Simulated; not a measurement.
# H₂S (triplet): correlated methods under varied settings at distance H1–H2 along a hydrogen transfer = 0.693 Å

What do other methods and options give for H₂S (triplet) at this geometry, and how long do they take?

The runs use an electronic-structure code, Gaussian basis; the settings change from run to run.

7 further runs of the same task are left out: 7 that didn't finish.

## (1) What is computed

The geometry derives from fragments relaxed apart (PBE0/def2-TZVP) and kept rigid, so it is no stationary point. A hydrogen atom is moved between rigid fragments.

3 atoms, charge 0, spin multiplicity 3.

Atoms are counted from 1 here; the program's logs count them from 0.

Bond lengths: H1–H2 0.693 Å.

## (2) BCCD(T) on UHF/6-31G

Contents of in.yaml:

```yaml
crystal:
  periodic: [false, false, false]
  atoms:
    - {symbol: H, position_ang: [0.000000, 0.000000, -1.028333]}
    - {symbol: H, position_ang: [0.000000, 0.000000, -0.335333]}
    - {symbol: S, position_ang: [0.000000, 0.000000, 1.363667]}
basis:
  gaussian: {orbitals: 6-31G}
magnetization: {spin_polarized: true, initial_magnetization: 2}
correlation: {method: bccd_t, electrons: outside_noble_gas}
```

On the command line:

```bash
$ dft run in.yaml --threads 1 --pin off --events-out ev --progress --plain --max-ram 2393MiB
```

Output:

```text
Functional definition: HF
  name "HF"
  cite "Fock, Z. Phys. 61, 126 (1930) doi:10.1007/BF01340294"
  parent pbe
  exchange = exact_x
  correlation = 0
204 factors; integrals over basis functions are off by at most 1.0e-3 eV
mean field evaluation 1: about -10844.8270 eV, gradient 6.1e0 eV
mean field evaluation 2: about -10844.8278 eV, gradient 6.1e0 eV
mean field evaluation 4: about -10845.2857 eV, gradient 5.5e-1 eV
mean field evaluation 8: about -10845.2915 eV, gradient 7.0e-7 eV
mean field evaluation 16: about -10844.9397 eV, gradient 5.2e0 eV
mean field evaluation 32: about -10844.5395 eV, gradient 5.0e-1 eV
mean field evaluation 64: about -10845.2915 eV, gradient 3.5e-2 eV
mean field evaluation 96: about -10844.4792 eV, gradient 1.0e-6 eV
mean field -10845.29150994 eV, -398.5571117877 hartree, gradient 1.8e-6 eV, S^2 2.009460; 9 other end points of the search recorded, 0 dependent functions left out
determinant -10845.29150994 eV, -398.5571117877 hartree, with singles and doubles -10846.66115570 eV, -398.6074453409 hartree
determinant -10844.47919196 eV, -398.5272596524 hartree, with singles and doubles -10845.75092765 eV, -398.5739950770 hartree
5 core orbitals not correlated: weight in the atoms' cores, before any rotation towards them, 1.000 or more for the frozen orbitals, at most 0.000 for the correlated occupied ones
reference -10845.29150994 eV, -398.5571117877 hartree; 5, 3 occupied and 7, 9 virtual orbitals, 204 factors
second order -1.02446363 eV of doubles, -0.00000000 eV of singles
cycle   1  -1.36852699 eV  change    1.1e-3 eV  update   1.9e-3
cycle   2  -1.36791080 eV  change    6.2e-4 eV  update   3.4e-4
cycle   3  -1.36779833 eV  change    1.1e-4 eV  update   1.5e-4
cycle   4  -1.36787093 eV  change   -7.3e-5 eV  update   4.9e-5
cycle   5  -1.36789266 eV  change   -2.2e-5 eV  update   1.6e-5
cycle   6  -1.36789206 eV  change    6.0e-7 eV  update   4.4e-6
perturbative correction -0.01099307 eV, -0.0004039878 hartree
Total energy: -10846.67039507 eV, -398.6077848815 hartree
```

Run time: 0.42 s. Hardware: 1 thread of Intel Xeon Platinum 8488C, shared host.

From the report: ⟨S²⟩ of the determinant 2.009 (pure triplet: 2.00); correlation -1.3789 eV; largest double amplitude 0.05.

## (3) FCI/STO-3G

Contents of in.yaml:

```yaml
crystal:
  periodic: [false, false, false]
  atoms:
    - {symbol: H, position_ang: [0.000000, 0.000000, -1.028333]}
    - {symbol: H, position_ang: [0.000000, 0.000000, -0.335333]}
    - {symbol: S, position_ang: [0.000000, 0.000000, 1.363667]}
basis:
  gaussian: {orbitals: STO-3G}
magnetization: {spin_polarized: false, initial_magnetization: 2}
correlation: {method: fci, electrons: outside_noble_gas}
output: {forces: true}
```

Same command.

Output:

```text
Functional definition: HF
  name "HF"
  cite "Fock, Z. Phys. 61, 126 (1930) doi:10.1007/BF01340294"
  parent pbe
  exchange = exact_x
  correlation = 0
158 factors; integrals over basis functions are off by at most 8.7e-8 eV
mean field evaluation 1: about -10726.7041 eV, gradient 4.7e0 eV
mean field evaluation 2: about -10726.7227 eV, gradient 4.7e0 eV
mean field evaluation 4: about -10727.0656 eV, gradient 2.4e-1 eV
mean field evaluation 8: about -10727.0659 eV, gradient 6.3e-5 eV
mean field evaluation 16: about -10726.7194 eV, gradient 7.5e-3 eV
mean field evaluation 32: about -10727.0654 eV, gradient 1.1e-1 eV
mean field -10727.06590694 eV, -394.2124010135 hartree, gradient 7.3e-7 eV, S^2 2.000000; 8 other end points of the search recorded, 0 dependent functions left out
mean field evaluation 64: about -10726.7368 eV, gradient 1.1e-4 eV
determinant -10727.06590694 eV, -394.2124010135 hartree, with singles and doubles -10727.60212588 eV, -394.2321066962 hartree
determinant -10726.71920681 eV, -394.1996600187 hartree, with singles and doubles -10727.18931557 eV, -394.2169361971 hartree
determinant -10727.06590694 eV, -394.2124010135 hartree, with singles and doubles -10727.60212865 eV, -394.2321067980 hartree
determinant -10726.71920681 eV, -394.1996600187 hartree, with singles and doubles -10727.18930837 eV, -394.2169359323 hartree
5 core orbitals not correlated: weight in the atoms' cores, before any rotation towards them, 1.000 or more for the frozen orbitals, at most 0.000 for the correlated occupied ones
reference -10727.06590694 eV, -394.2124010135 hartree; 5, 3 occupied and 1, 3 virtual orbitals, 158 factors
state -10727.60231817 eV, -394.2321137629 hartree
the calculation of the forces begins
Total energy: -10727.60231817 eV, -394.2321137629 hartree
Atom 0 at     0.000000     0.000000    -1.028333 Å, force     0.000000    -0.000000    -3.733418 eV/Å
Atom 1 at     0.000000     0.000000    -0.335333 Å, force     0.000000    -0.000000     0.647062 eV/Å
Atom 2 at     0.000000     0.000000     1.363667 Å, force    -0.000000     0.000000     3.086356 eV/Å
Dipole moment:    -0.000000    -0.000000     0.047705 e Å
```

Run time: 0.18 s. Hardware: 1 thread of Intel Xeon Platinum 8488C, shared host.

From the report: 56 determinants, symmetry B2.

## (4) CCSD/cc-pVTZ-DK

Contents of in.yaml:

```yaml
crystal:
  periodic: [false, false, false]
  atoms:
    - {symbol: H, position_ang: [0.000000, 0.000000, -1.028333]}
    - {symbol: H, position_ang: [0.000000, 0.000000, -0.335333]}
    - {symbol: S, position_ang: [0.000000, 0.000000, 1.363667]}
basis:
  gaussian: {orbitals: cc-pVTZ-DK}
magnetization: {spin_polarized: true, initial_magnetization: 2}
hamiltonian: {xc: {name: r2SCAN}}
correlation: {method: ccsd, electrons: valence, diis_vectors: 2}
output: {forces: true}
```

Launched as before.

Output:

```text
Functional definition: r2SCAN
  name "r2SCAN"
  cite "Furness, Kaplan, Ning, Perdew & Sun, J. Phys. Chem. Lett. 11, 8208 (2020) doi:10.1021/acs.jpclett.0c02405"
  cite "Furness, Kaplan, Ning, Perdew & Sun, J. Phys. Chem. Lett. 11, 9248 (2020) doi:10.1021/acs.jpclett.0c03077"
  parent r2scan
  parameter k0 = 0.174
  parameter k1 = 0.065
  parameter a1 = 4.9479
  exchange = r2scan_x(k0 = k0, k1 = k1, a1 = a1)
  correlation = r2scan_c
338 factors; integrals over basis functions are off by at most 1.4e-3 eV
mean field evaluation 1: about -10893.0350 eV, gradient 8.3e0 eV
mean field evaluation 2: about -10893.0283 eV, gradient 8.3e0 eV
mean field evaluation 4: about -10893.5159 eV, gradient 1.9e0 eV
mean field evaluation 8: about -10893.5406 eV, gradient 7.0e-2 eV
mean field evaluation 16: about -10893.5406 eV, gradient 7.0e-6 eV
mean field evaluation 32: about -10892.5329 eV, gradient 7.8e-7 eV
mean field evaluation 64: about -10892.5284 eV, gradient 6.4e-1 eV
mean field -10893.54061042 eV, -400.3302335260 hartree, gradient 7.3e-6 eV, S^2 2.008723; 8 other end points of the search recorded, 0 dependent functions left out
5 core orbitals not correlated: weight in the atoms' cores, before any rotation towards them, 1.000 or more for the frozen orbitals, at most 0.000 for the correlated occupied ones
reference -10875.77230665 eV, -399.6772604063 hartree; 5, 3 occupied and 52, 54 virtual orbitals, 338 factors
second order -4.47260972 eV of doubles, -0.11125717 eV of singles
cycle   1  -5.09673920 eV  change   -5.1e-1 eV  update   4.8e-2
cycle   2  -5.26617274 eV  change   -1.7e-1 eV  update   1.7e-2
cycle   3  -5.28371153 eV  change   -1.8e-2 eV  update   5.2e-3
cycle   4  -5.28753972 eV  change   -3.8e-3 eV  update   2.2e-3
cycle   5  -5.28592462 eV  change    1.6e-3 eV  update   9.4e-4
cycle   6  -5.28564319 eV  change    2.8e-4 eV  update   4.2e-4
cycle   7  -5.28532091 eV  change    3.2e-4 eV  update   1.5e-4
cycle   8  -5.28522241 eV  change    9.9e-5 eV  update   6.9e-5
cycle   9  -5.28518667 eV  change    3.6e-5 eV  update   2.3e-5
cycle  10  -5.28518273 eV  change    3.9e-6 eV  update   1.1e-5
cycle  11  -5.28517651 eV  change    6.2e-6 eV  update   4.9e-6
cycle  12  -5.28517737 eV  change   -8.5e-7 eV  update   1.9e-6
cycle  13  -5.28517691 eV  change    4.6e-7 eV  update   1.2e-6
cycle  14  -5.28517711 eV  change   -2.0e-7 eV  update   4.2e-7
the calculation of the forces begins
Total energy: -10881.05748377 eV, -399.8714870828 hartree
Relativity: scalar
Atom 0 at     0.000000     0.000000    -1.028333 Å, force    -0.000000     0.000000    -3.398270 eV/Å
Atom 1 at     0.000000     0.000000    -0.335333 Å, force     0.000000    -0.000000     1.302776 eV/Å
Atom 2 at     0.000000     0.000000     1.363667 Å, force    -0.000000     0.000000     2.095494 eV/Å
Dipole moment:     0.000000    -0.000000    -0.088868 e Å
```

Wall time 6.5 s (1 thread of Intel Xeon Platinum 8488C, shared host).

From the report: ⟨S²⟩ of the determinant 2.009 (pure triplet: 2.00); correlation -5.2852 eV; T1 0.018; largest double amplitude 0.05. The orbitals are Kohn-Sham ones, so correlation energy and T1 don't compare with those on Hartree-Fock orbitals.

## (5) CCSDT(Q)/B on ROHF/def2-SVP

Contents of in.yaml:

```yaml
crystal:
  periodic: [false, false, false]
  atoms:
    - {symbol: H, position_ang: [0.000000, 0.000000, -1.028333]}
    - {symbol: H, position_ang: [0.000000, 0.000000, -0.335333]}
    - {symbol: S, position_ang: [0.000000, 0.000000, 1.363667]}
basis:
  gaussian: {orbitals: def2-SVP}
magnetization: {spin_polarized: false, initial_magnetization: 2}
correlation: {method: ccsdt_q_b, electrons: outside_noble_gas}
output: {forces: true}
```

Launched as before.

Output:

```text
Functional definition: HF
  name "HF"
  cite "Fock, Z. Phys. 61, 126 (1930) doi:10.1007/BF01340294"
  parent pbe
  exchange = exact_x
  correlation = 0
403 factors; integrals over basis functions are off by at most 9.9e-8 eV
mean field evaluation 1: about -10841.8929 eV, gradient 7.0e0 eV
mean field evaluation 2: about -10841.8931 eV, gradient 7.0e0 eV
mean field evaluation 4: about -10842.3594 eV, gradient 6.6e-1 eV
mean field evaluation 8: about -10842.3665 eV, gradient 1.2e-3 eV
mean field evaluation 16: about -10842.3332 eV, gradient 3.1e0 eV
mean field evaluation 32: about -10841.6920 eV, gradient 5.2e-1 eV
mean field evaluation 64: about -10842.3665 eV, gradient 1.6e-3 eV
mean field evaluation 96: about -10842.3665 eV, gradient 5.6e-2 eV
mean field -10842.36650390 eV, -398.4496197982 hartree, gradient 2.6e-6 eV, S^2 2.000000; 9 other end points of the search recorded, 0 dependent functions left out
mean field evaluation 128: about -10841.8057 eV, gradient 7.0e-1 eV
determinant -10842.36650390 eV, -398.4496197982 hartree, with singles and doubles -10846.36736469 eV, -398.5966487206 hartree
determinant -10841.62815361 eV, -398.4224859256 hartree, with singles and doubles -10845.60756436 eV, -398.5687265732 hartree
5 core orbitals not correlated: weight in the atoms' cores, before any rotation towards them, 1.000 or more for the frozen orbitals, at most 0.000 for the correlated occupied ones
reference -10842.36650390 eV, -398.4496197982 hartree; 5, 3 occupied and 18, 20 virtual orbitals, 403 factors
second order -3.23270443 eV of doubles, -0.09125111 eV of singles
cycle   1  -3.84257914 eV  change   -5.2e-1 eV  update   4.8e-2
cycle   2  -4.04672388 eV  change   -2.0e-1 eV  update   1.7e-2
cycle   3  -4.06304996 eV  change   -1.6e-2 eV  update   6.0e-3
cycle   4  -4.06492042 eV  change   -1.9e-3 eV  update   2.9e-3
cycle   5  -4.06374367 eV  change    1.2e-3 eV  update   1.1e-3
cycle   6  -4.06385560 eV  change   -1.1e-4 eV  update   2.8e-4
cycle   7  -4.06397046 eV  change   -1.1e-4 eV  update   9.5e-5
cycle   8  -4.06395765 eV  change    1.3e-5 eV  update   3.3e-5
cycle   9  -4.06393818 eV  change    1.9e-5 eV  update   1.1e-5
cycle  10  -4.06394029 eV  change   -2.1e-6 eV  update   4.0e-6
cycle  11  -4.06394350 eV  change   -3.2e-6 eV  update   1.6e-6
cycle  12  -4.06394313 eV  change    3.7e-7 eV  update   4.5e-7
cycle  13  -4.06394284 eV  change    2.9e-7 eV  update   1.8e-7
perturbative correction -0.00268388 eV, -0.0000986308 hartree
the calculation of the forces begins
Total energy: -10846.43313062 eV, -398.5990655738 hartree
Atom 0 at     0.000000     0.000000    -1.028333 Å, force     0.000000     0.000000    -4.250195 eV/Å
Atom 1 at     0.000000     0.000000    -0.335333 Å, force     0.000000     0.000000     2.107569 eV/Å
Atom 2 at     0.000000     0.000000     1.363667 Å, force     0.000000     0.000000     2.142626 eV/Å
Dipole moment:    -0.000000     0.000000    -0.080035 e Å
```

Run time: 14 s. Hardware: 1 thread of Intel Xeon Platinum 8488C, shared host; peak memory 0.27 GiB.

From the report: correlation -4.0666 eV; T1 0.017; largest double amplitude 0.04.

## (6) All runs side by side

Where basis and cores are those of an earlier FCI/6-31G run (-10846.6734 eV), and the state is the same kind, the miss against it is given.

| level | correlated | functions | energy (eV) | from FCI (meV) | time |
| --- | --- | --- | --- | --- | --- |
| BCCD(T) on UHF/6-31G | outside noble gas | 17 | -10846.6704 | 3.0 | 0.42 s |
| FCI/STO-3G | outside noble gas | 11 | -10727.6023 |  | 0.18 s |
| CCSD/cc-pVTZ-DK (on r2SCAN orbitals) | valence | 62 | -10881.0575 |  | 6.5 s |
| CCSDT(Q)/B on ROHF/def2-SVP | outside noble gas | 28 | -10846.4331 |  | 14 s |

## (7) Outcome

| quantity | value |
| --- | --- |
| runs | 4 |
| quickest | FCI/STO-3G, 0.18 s |
| slowest | CCSDT(Q)/B on ROHF/def2-SVP, 14 s |

What this shows: Total energies in different bases, with other cores or another treatment of relativity can't be set against each other. CCSDT(Q)/B on ROHF/def2-SVP took 75 times as long as FCI/STO-3G; the jobs differ in more than the method.
